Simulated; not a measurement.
## hcp Cd

Computed with PBEsol (plane waves, PAW).

Settings: plane-wave cutoff 520 eV, 24×24×12 k mesh (along the axes of the cell as run), Fermi–Dirac smearing of a width set by the program, scalar-relativistic PAW data made under PBE.

Cell (relaxed at this level):

```xyz
2
Lattice="2.9500 0.0000 0.0000 -1.4750 2.5548 0.0000 0.0000 0.0000 5.5781" Properties=species:S:1:pos:R:3 pbc="T T T"
Cd     1.4750     0.8516     4.1836
Cd     0.0000     1.7032     1.3945
```

```json
{
  "elastic constant C11": "127 GPa",
  "elastic constant C12": "46.9 GPa",
  "elastic constant C13": "37.6 GPa",
  "elastic constant C33": "59.2 GPa",
  "elastic constant C44": "15.9 GPa",
  "elastic constant C66": "40.0 GPa",
  "Voigt–Reuss–Hill bulk modulus": "57.3 GPa",
  "polycrystal shear modulus (Hill average)": "24.6 GPa",
  "young_modulus": "64.7 GPa",
  "poisson_ratio": "0.312"
}
```

Measured, for comparison: elastic constant C11 114 GPa, elastic constant C12 39.5 GPa, elastic constant C13 39.9 GPa, elastic constant C33 50.9 GPa, elastic constant C44 19.9 GPa (temperature not stated, no zero-point or thermal correction; as tabulated in Blaschke (2019), arXiv:1902.02451). Computed (rounded) less measured: elastic constant C11 +11 %, elastic constant C12 +19 %, elastic constant C13 -6 %, elastic constant C33 +16 %, elastic constant C44 -20 %.

Elastic constants are with the ions relaxed.

The computed numbers hold no vibrational or temperature effects.

It cost about 30 core-minutes (a rough figure) of CPU time.

The program is an electronic-structure code.
